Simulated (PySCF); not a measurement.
CCl4, charge -1, doublet, at the geometry of the source list (a state made from the parent by changing its charge; the spin is typed, not shown lowest) (in this run its highest filled SCF level lies above zero, so its values depend strongly on the basis, on diffuse functions most of all); B3LYP/def2-SV(P) in PySCF.

Input for PySCF:
```python
from pyscf import gto, scf, dft

mol = gto.M(
    atom='''
Cl    1.34770000   -1.14200000   -0.09100000
C     0.00000000    0.00000000    0.00000000
Cl    0.62720000    1.65390000   -0.00550000
Cl   -1.06420000   -0.23160000   -1.39380000
Cl   -0.91080000   -0.28030000    1.49020000
''',
    basis='def2-sv(p)',
    charge=-1,
    spin=1,
    verbose=4,
)

mf = dft.UKS(mol)
mf.xc = 'b3lyp'
mf.grids.atom_grid = (50, 194)
mf.kernel()
```

The log (banner, timings and long lists left out):

```
PySCF version 2.14.0

[INPUT] verbose = 4
[INPUT] num. atoms = 5
[INPUT] num. electrons = 75
[INPUT] charge = -1
[INPUT] spin (= nelec alpha-beta = 2S) = 1
[INPUT] symmetry False subgroup None
[INPUT] Mole.unit = angstrom
[INPUT] Symbol           X                Y                Z      unit          X                Y                Z       unit  Magmom
[INPUT]  1 Cl     1.347700000000  -1.142000000000  -0.091000000000 AA    2.546783898076  -2.158067234253  -0.171965077335 Bohr   0.0
[INPUT]  2 C      0.000000000000   0.000000000000   0.000000000000 AA    0.000000000000   0.000000000000   0.000000000000 Bohr   0.0
[INPUT]  3 Cl     0.627200000000   1.653900000000  -0.005500000000 AA    1.185236225327   3.125418037418  -0.010393493685 Bohr   0.0
[INPUT]  4 Cl    -1.064200000000  -0.231600000000  -1.393800000000 AA   -2.011046541762  -0.437660570449  -2.633900272419 Bohr   0.0
[INPUT]  5 Cl    -0.910800000000  -0.280300000000   1.490200000000 AA   -1.721162554254  -0.529690232716   2.816069870827 Bohr   0.0

nuclear repulsion = 439.730367633045
number of shells = 38
number of NR pGTOs = 168
number of NR cGTOs = 86
basis = def2-sv(p)
ecp = {}

******** <class 'pyscf.dft.uks.UKS'> ********
method = UKS
initial guess = minao
damping factor = 0
level_shift factor = 0
DIIS = <class 'pyscf.scf.diis.CDIIS'>
diis_start_cycle = 1
diis_space = 8
diis_damp = 0
SCF conv_tol = 1e-09
SCF conv_tol_grad = None
SCF max_cycles = 50
direct_scf = True
direct_scf_tol = 1e-13
number electrons alpha = 38  beta = 37
XC library pyscf.dft.libxc version 7.1.2
    S. Lehtola, C. Steigemann, M. J. T. Oliveira, and M. A. L. Marques,  SoftwareX 7, 1–5 (2018)
XC functionals = b3lyp
    P. J. Stephens, F. J. Devlin, C. F. Chabalowski, and M. J. Frisch,  J. Phys. Chem. 98, 11623 (1994)
radial grids:
    Treutler-Ahlrichs [JCP 102, 346 (1995); DOI:10.1063/1.469408] (M4) radial grids

becke partition: Becke, JCP 88, 2547 (1988); DOI:10.1063/1.454033
pruning grids: <function nwchem_prune>
grids dens level: 3
symmetrized grids: False
atomic radii adjust function: <function treutler_atomic_radii_adjust>
User specified grid scheme (50, 194)
small_rho_cutoff = 0
Set gradient conv threshold to 3.16228e-05
tot grids = 31776
init E= -1878.85112734782

cycle= 1 E= -1878.19315036168  delta_E= 0.658  |g|= 0.37  |ddm|= 4.19
cycle= 2 E= -1878.0926615316  delta_E=  0.1  |g|= 0.604  |ddm|= 1.38
cycle= 3 E= -1878.25722888998  delta_E= -0.165  |g|= 0.0887  |ddm|= 1.23
cycle= 4 E= -1878.26103603972  delta_E= -0.00381  |g|= 0.0104  |ddm|= 0.302
cycle= 5 E= -1878.26108898657  delta_E= -5.29e-05  |g|= 0.00167  |ddm|= 0.0157
cycle= 6 E= -1878.26109054201  delta_E= -1.56e-06  |g|= 0.000165  |ddm|= 0.003
cycle= 7 E= -1878.26109057785  delta_E= -3.58e-08  |g|= 2.97e-05  |ddm|= 0.000809
cycle= 8 E= -1878.26109057978  delta_E= -1.93e-09  |g|= 9.3e-06  |ddm|= 0.000198
cycle= 9 E= -1878.26109057984  delta_E= -6.18e-11  |g|= 8.92e-06  |ddm|= 6.25e-05
Extra cycle  E= -1878.26109057981  delta_E= 3.37e-11  |g|= 1.25e-05  |ddm|= 7.72e-05
converged SCF energy = -1878.26109057981  <S^2> = 0.75104793  2S+1 = 2.0010477
```
